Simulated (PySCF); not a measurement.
PySCF input (MN15/def2-TZVPD):

```python
from pyscf import gto, scf, dft

mol = gto.M(
    atom='''
    C    -0.55287434    0.11927273   -0.19018522
    O     0.68316887   -0.14339306    0.12043022
    H    -1.25806185   -0.68732560    0.05739851
    H    -0.89004310    1.11883370    0.12027106
    ''',
    basis='def2-tzvpd',
    charge=0,
    spin=2,
    verbose=4,
)

mf = dft.UKS(mol, xc='mn15').density_fit(auxbasis='def2-universal-jkfit')
mf.grids.level = 4
mf.conv_tol = 1e-9
mf.max_cycle = 100
mf.max_memory = 1500
mf.kernel()
if not mf.converged:
    mf = mf.newton()
    mf.kernel(mf.make_rdm1())
for _ in range(2):
    mo, _, stable, _ = mf.stability(return_status=True)
    if stable:
        break
    mf.kernel(mf.make_rdm1(mo, mf.mo_occ))
mf.analyze()
```

Output:

```
PySCF version 2.14.0

[INPUT] verbose = 4
[INPUT] num. atoms = 4
[INPUT] num. electrons = 16
[INPUT] charge = 0
[INPUT] spin (= nelec alpha-beta = 2S) = 2
[INPUT] symmetry False subgroup None
[INPUT] Mole.unit = angstrom
[INPUT] Symbol           X                Y                Z      unit          X                Y                Z       unit  Magmom
[INPUT]  1 C     -0.552874340000   0.119272730000  -0.190185220000 AA   -1.044781083900   0.225392793829  -0.359397978740 Bohr   0.0
[INPUT]  2 O      0.683168870000  -0.143393060000   0.120430220000 AA    1.291002061129  -0.270973611563   0.227580132921 Bohr   0.0
[INPUT]  3 H     -1.258061850000  -0.687325600000   0.057398510000 AA   -2.377392344264  -1.298857142402   0.108467463858 Bohr   0.0
[INPUT]  4 H     -0.890043100000   1.118833700000   0.120271060000 AA   -1.681937698059   2.114289271934   0.227279364111 Bohr   0.0

nuclear repulsion = 29.7794044814806
number of shells = 37
number of NR pGTOs = 129
number of NR cGTOs = 95
basis = def2-tzvpd
ecp = {}

******** <class 'pyscf.df.df_jk.DFUKS'> ********
method = DFUKS
initial guess = minao
damping factor = 0
level_shift factor = 0
DIIS = <class 'pyscf.scf.diis.CDIIS'>
diis_start_cycle = 1
diis_space = 8
diis_damp = 0
SCF conv_tol = 1e-09
SCF conv_tol_grad = None
SCF max_cycles = 100
direct_scf = False
number electrons alpha = 9  beta = 7
XC library pyscf.dft.libxc version 7.1.2
    S. Lehtola, C. Steigemann, M. J. T. Oliveira, and M. A. L. Marques,  SoftwareX 7, 1–5 (2018)
XC functionals = mn15
    H. S. Yu, X. He, S. L. Li, and D. G. Truhlar,  Chem. Sci. 7, 5032–5051 (2016)
    H. S. Yu, X. He, S. L. Li, and D. G. Truhlar,  Chem. Sci. 7, 5032–5051 (2016)
radial grids:
    Treutler-Ahlrichs [JCP 102, 346 (1995); DOI:10.1063/1.469408] (M4) radial grids

becke partition: Becke, JCP 88, 2547 (1988); DOI:10.1063/1.454033
pruning grids: <function nwchem_prune>
grids dens level: 4
symmetrized grids: False
atomic radii adjust function: <function treutler_atomic_radii_adjust>
small_rho_cutoff = 0
Set gradient conv threshold to 3.16228e-05
tot grids = 88288
******** <class 'pyscf.df.df.DF'> ********
auxbasis = def2-universal-jkfit
init E= -114.36327489024
  alpha nocc = 9  HOMO = -0.139259447844488  LUMO = 0.0470769573558769
  beta  nocc = 7  HOMO = -0.461761462211491  LUMO = -0.33032354768536

WARN: HOMO -0.139259447844488 >= LUMO -0.33032354768536

[...]
  beta  nocc = 7  HOMO = -0.418435811724247  LUMO = -0.137439462569038
  HOMO = -0.233139316764  LUMO = -0.137439462569  gap/eV = 2.60413
Extra cycle  E= -114.309279806329  delta_E= -1.65e-11  |g|= 2.54e-06  |ddm|= 2.77e-05
converged SCF energy = -114.309279806329  <S^2> = 2.004757  2S+1 = 3.0031697
uhf_internal: lowest eigs of H = [0.13565741 0.310352   0.35143429]
<class 'pyscf.df.df_jk.DFUKS'> wavefunction is stable in the internal stability analysis
**** SCF Summaries ****
Total Energy =                        -114.309279806329485
Nuclear Repulsion Energy =              29.779404481480629
One-electron Energy =                 -214.302708507613744
Two-electron Energy =                   70.214024219803633
Two-electron Coulomb Energy =           84.726199750453759
DFT Exchange-Correlation Energy =      -14.512175530650131
HOMO-LUMO gap [eV] =                     2.604125674555561
**** MO energy ****
                             alpha | beta                alpha | beta
MO #1   energy= -18.9099439230914  | -18.8908446099344  occ= 1 | 1
MO #2   energy= -10.1056917582117  | -10.099414927146   occ= 1 | 1
MO #3   energy= -1.12401492652294  | -1.06383789475736  occ= 1 | 1
MO #4   energy= -0.705318341749678 | -0.657576649807144 occ= 1 | 1
MO #5   energy= -0.566957613972551 | -0.498207030661512 occ= 1 | 1
MO #6   energy= -0.532672702139582 | -0.493005754573517 occ= 1 | 1
MO #7   energy= -0.485716666765153 | -0.418435811724247 occ= 1 | 1
MO #8   energy= -0.397523883985667 | -0.137439462569038 occ= 1 | 0
MO #9   energy= -0.233139316763953 | -0.0178798132013718 occ= 1 | 0
MO #10  energy= 0.0530699035291633 | 0.064106041281093  occ= 0 | 0
MO #11  energy= 0.100518333053965  | 0.106215214725324  occ= 0 | 0
MO #12  energy= 0.100677466431709  | 0.107680951208254  occ= 0 | 0
MO #13  energy= 0.117551664725536  | 0.129422298804475  occ= 0 | 0
MO #14  energy= 0.137704470714663  | 0.140257290352376  occ= 0 | 0
MO #15  energy= 0.156257880813168  | 0.173436066962916  occ= 0 | 0
MO #16  energy= 0.168991298691759  | 0.187827650510031  occ= 0 | 0
MO #17  energy= 0.205847863650117  | 0.222439650831138  occ= 0 | 0
MO #18  energy= 0.206759417697699  | 0.236544929100688  occ= 0 | 0
MO #19  energy= 0.273537547628514  | 0.278085642447319  occ= 0 | 0
MO #20  energy= 0.296001251351497  | 0.302268774443226  occ= 0 | 0
MO #21  energy= 0.298599324522201  | 0.311989099175061  occ= 0 | 0
MO #22  energy= 0.315784632611194  | 0.319681937019127  occ= 0 | 0
MO #23  energy= 0.335234278395498  | 0.346316694491307  occ= 0 | 0
MO #24  energy= 0.341692994511912  | 0.353468205219599  occ= 0 | 0
MO #25  energy= 0.343273588595564  | 0.35488138504512   occ= 0 | 0
MO #26  energy= 0.352628674381642  | 0.365334207924074  occ= 0 | 0
MO #27  energy= 0.387633960674251  | 0.411886294256788  occ= 0 | 0
MO #28  energy= 0.402270852110539  | 0.41225387701899   occ= 0 | 0
MO #29  energy= 0.43398329054341   | 0.438166841190313  occ= 0 | 0
MO #30  energy= 0.451894783958098  | 0.474540002224524  occ= 0 | 0
MO #31  energy= 0.452477468947305  | 0.478836622586937  occ= 0 | 0
MO #32  energy= 0.506050524546971  | 0.522164974564003  occ= 0 | 0
MO #33  energy= 0.543183217566317  | 0.555069053859878  occ= 0 | 0
MO #34  energy= 0.560020464757054  | 0.571064451842805  occ= 0 | 0
MO #35  energy= 0.595290335965107  | 0.609951974493462  occ= 0 | 0
MO #36  energy= 0.595957524953172  | 0.621786469747845  occ= 0 | 0
MO #37  energy= 0.667774362372562  | 0.670385366904195  occ= 0 | 0
MO #38  energy= 0.722789395234636  | 0.721972745479215  occ= 0 | 0
MO #39  energy= 0.736030916225542  | 0.733662259763361  occ= 0 | 0
MO #40  energy= 0.836757488509474  | 0.854064073527393  occ= 0 | 0
MO #41  energy= 0.844017019856007  | 0.878611890838851  occ= 0 | 0
MO #42  energy= 0.861835630438742  | 0.881042405598942  occ= 0 | 0
MO #43  energy= 0.920878458942902  | 0.955874138574977  occ= 0 | 0
MO #44  energy= 1.0026646579715    | 1.04228064919942   occ= 0 | 0
MO #45  energy= 1.03494322070137   | 1.07010818278657   occ= 0 | 0
MO #46  energy= 1.0675367992912    | 1.08441341203405   occ= 0 | 0
MO #47  energy= 1.06818691656679   | 1.1017624275028    occ= 0 | 0
MO #48  energy= 1.20108575937148   | 1.21753937110463   occ= 0 | 0
MO #49  energy= 1.52651981954782   | 1.60034668156442   occ= 0 | 0
MO #50  energy= 1.59237621583321   | 1.6278286118246    occ= 0 | 0
MO #51  energy= 1.64061131979567   | 1.67184611974964   occ= 0 | 0
MO #52  energy= 1.66934808938973   | 1.68797507246939   occ= 0 | 0
MO #53  energy= 1.74138333002704   | 1.76706117747613   occ= 0 | 0
MO #54  energy= 1.80345575094659   | 1.82867773579548   occ= 0 | 0
MO #55  energy= 1.82600532932023   | 1.84716990113557   occ= 0 | 0
MO #56  energy= 1.84954654562733   | 1.88752302986891   occ= 0 | 0
MO #57  energy= 1.96499822402267   | 1.98996942158076   occ= 0 | 0
MO #58  energy= 2.03939253831891   | 2.05343870165511   occ= 0 | 0
MO #59  energy= 2.20454893205284   | 2.22343733612959   occ= 0 | 0
MO #60  energy= 2.25181766205648   | 2.25250767614486   occ= 0 | 0
MO #61  energy= 2.28957227143466   | 2.31575318091423   occ= 0 | 0
MO #62  energy= 2.33284362772169   | 2.33509907446815   occ= 0 | 0
MO #63  energy= 2.37627084477151   | 2.37637213689648   occ= 0 | 0
MO #64  energy= 2.55771060983262   | 2.57211563982817   occ= 0 | 0
MO #65  energy= 2.61795353521639   | 2.64459489233479   occ= 0 | 0
MO #66  energy= 2.73060640628875   | 2.76408851603287   occ= 0 | 0
MO #67  energy= 2.84704526035512   | 2.91415730844924   occ= 0 | 0
MO #68  energy= 2.88500023052363   | 2.91906796361514   occ= 0 | 0
MO #69  energy= 2.97713662579398   | 3.05950035066749   occ= 0 | 0
MO #70  energy= 3.04699098633484   | 3.08386699594934   occ= 0 | 0
MO #71  energy= 3.05762235233441   | 3.10199992958833   occ= 0 | 0
MO #72  energy= 3.0956525251646    | 3.13527881445082   occ= 0 | 0
MO #73  energy= 3.13492277365559   | 3.17150641919218   occ= 0 | 0
MO #74  energy= 3.2639714991806    | 3.30114565209695   occ= 0 | 0
MO #75  energy= 3.34031303021618   | 3.33714114234515   occ= 0 | 0
MO #76  energy= 3.45532865974632   | 3.50541095308404   occ= 0 | 0
MO #77  energy= 3.52910643400508   | 3.53250431445792   occ= 0 | 0
MO #78  energy= 3.59810297823087   | 3.60527671968844   occ= 0 | 0
MO #79  energy= 4.04686822962764   | 3.97603150855911   occ= 0 | 0
MO #80  energy= 4.2721972802815    | 4.1859208479552    occ= 0 | 0
MO #81  energy= 4.41955845162405   | 4.41460394013076   occ= 0 | 0
MO #82  energy= 4.97324010213256   | 5.06054000873856   occ= 0 | 0
MO #83  energy= 4.98894328692434   | 5.07151467551906   occ= 0 | 0
MO #84  energy= 5.24788076724366   | 5.2790622273612    occ= 0 | 0
MO #85  energy= 5.26750137877953   | 5.28824935630586   occ= 0 | 0
MO #86  energy= 5.76307445725274   | 5.72196163548806   occ= 0 | 0
MO #87  energy= 5.76941557561785   | 5.76855267353161   occ= 0 | 0
MO #88  energy= 5.97475653510673   | 5.93239982325644   occ= 0 | 0
MO #89  energy= 6.20611313990641   | 6.29426787007372   occ= 0 | 0
MO #90  energy= 6.2112978375521    | 6.32379061033844   occ= 0 | 0
MO #91  energy= 6.54158606047211   | 6.54747032271595   occ= 0 | 0
MO #92  energy= 6.56863346544662   | 6.59507228184871   occ= 0 | 0
MO #93  energy= 6.89901347249531   | 6.87061847431616   occ= 0 | 0
MO #94  energy= 21.5908591269435   | 21.6139879532531   occ= 0 | 0
MO #95  energy= 41.9350065501929   | 42.0041301734479   occ= 0 | 0

To work with the spin densities directly, `use mulliken_meta_spin()` only printing them here.

 ** Mulliken spin pop alpha/beta on meta-lowdin orthogonal AOs **
 ** Mulliken Spin Density (per AO)  **
spin_pop of  0 C 1s       -0.00000
spin_pop of  0 C 2s        0.06974
spin_pop of  0 C 3s        0.00177
spin_pop of  0 C 4s        0.00008
```
